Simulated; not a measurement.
# BC+ (singlet): inputs that go wrong at distance B1–C2 = 2.417 Å

3 inputs are run for BC+ (singlet) as typed; the log has to tell whether the result can be used and what must change.

The runs use an electronic-structure code, Gaussian basis; the settings change from run to run.

18 further runs of the same task are left out: 1 for a known fault of the program, 1 for a mislabelled method, 14 that didn't finish, 2 set aside as unsound or not needed.

## Step 1: The geometry

The geometry derives from a PBE0/def2-TZVP stationary point (not a proven minimum). One bond is set to the value named and the two fragments are kept rigid.

2 atoms, charge 1, spin multiplicity 1.

Atoms are counted from 1 here; the program's logs count them from 0.

No contacts short enough for the rule that draws bonds.

## Step 2: Input 1

in.yaml reads:

```yaml
crystal:
  periodic: [false, false, false]
  atoms:
    - {symbol: B, position_ang: [0.000000, 0.000000, 0.000000]}
    - {symbol: C, position_ang: [0.000000, 0.000000, 2.417000]}
basis:
  gaussian: {orbitals: cc-pVDZ}
total_charge: 1
magnetization: {spin_polarized: false}
correlation: {method: fic_mrcisd_q, electrons: valence}
accuracy: high
output: {forces: true}
```

The run is started by

```
dft run in.yaml --threads 1 --pin off --events-out ev --progress --plain --max-ram 2393MiB
```

Log:

```text
Error: this correlation method needs an active space: name one as the reference
```

Wall time 0.03 s (1 thread of Arm Neoverse V2, shared host).

**Diagnosis.** The run was refused. This method needs an active space and has none. To mend it, add an active_space block.

## Step 3: Input 2

in.yaml reads:

```yaml
crystal:
  periodic: [false, false, false]
  atoms:
    - {symbol: B, position_ang: [0.000000, 0.000000, 0.000000]}
    - {symbol: C, position_ang: [0.000000, 0.000000, 4.567405]}
basis:
  gaussian: {orbitals: cc-pVDZ}
total_charge: 1
magnetization: {spin_polarized: false}
hamiltonian: {xc: hf}
accuracy: high
output: {orbitals: {seedname: orbitals}}
```

The command is unchanged.

Log:

```text
Functional definition: HF
  name "HF"
  cite "Fock, Z. Phys. 61, 126 (1930) doi:10.1007/BF01340294"
  parent pbe
  exchange = exact_x
  correlation = 0
481 factors; integrals over basis functions are off by at most 2.8e-9 eV
mean field evaluation 1: about -1682.3676 eV, gradient 8.5e0 eV
mean field evaluation 2: about -1682.3676 eV, gradient 8.5e0 eV
mean field evaluation 4: about -1682.6821 eV, gradient 3.0e-1 eV
mean field evaluation 8: about -1682.6827 eV, gradient 1.9e-4 eV
mean field evaluation 16: about -1682.5709 eV, gradient 2.4e-1 eV
mean field evaluation 32: about -1682.6732 eV, gradient 2.4e0 eV
mean field -1682.68265171 eV, -61.8374468869 hartree, gradient 1.4e-8 eV, S^2 0.000000; 3 other end points of the search recorded, 0 dependent functions left out
reference -1682.68265171 eV, -61.8374468869 hartree; 5, 5 occupied and 23, 23 virtual orbitals, 481 factors
Total energy: -1682.68265171 eV, -61.8374468869 hartree
```

It took 0.15 s on 1 thread of Arm Neoverse V2, shared host.

Diagnosis: The run converged, which proves nothing about the input. The coordinates are scaled by the bohr-ångström factor. The shortest distance is 4.57 Å, against 2.42 Å in the geometry of step 1. Its energy belongs to another geometry. Fix: restore the coordinates in ångström.

## Step 4: Input 3

in.yaml reads:

```yaml
crystal:
  periodic: [false, false, false]
  atoms:
    - {symbol: B, position_ang: [0.000000, 0.000000, 0.000000]}
    - {symbol: C, position_ang: [0.000000, 0.000000, 2.417000]}
basis:
  gaussian: {orbitals: "6-31++G**"}
total_charge: 1
magnetization: {spin_polarized: false, initial_magnetization: 1}
correlation: {active_space: {window: {electrons: 2, orbitals: 9}}}
output: {forces: true}
```

The command is unchanged.

Log:

```text
Error: a molecule whose nuclei and cores have a total charge of 11 cannot have a net charge of 1 together with 1 unpaired electrons
```

Run time: 0.03 s. Hardware: 1 thread of Arm Neoverse V2, shared host.

Diagnosis: The run was refused. The number of unpaired electrons doesn't fit the electron count. Cure: make charge and initial_magnetization agree.

## Step 5: How the runs ended

| input | level | ended | cause | time |
| --- | --- | --- | --- | --- |
| 1 | 'fic_mrcisd_q'/cc-pVDZ | refused | this method needs an active space and has none | 0.03 s |
| 2 | HF/cc-pVDZ | converged | the coordinates are scaled by the bohr-ångström factor | 0.15 s |
| 3 | CASSCF(2,9)/6-31++G** | refused | the number of unpaired electrons doesn't fit the electron count | 0.03 s |

2 refused, 1 converged. The input that converges on a wrong geometry or spin is the dangerous one: no error points at it, so geometry and ⟨S²⟩ have to be checked.
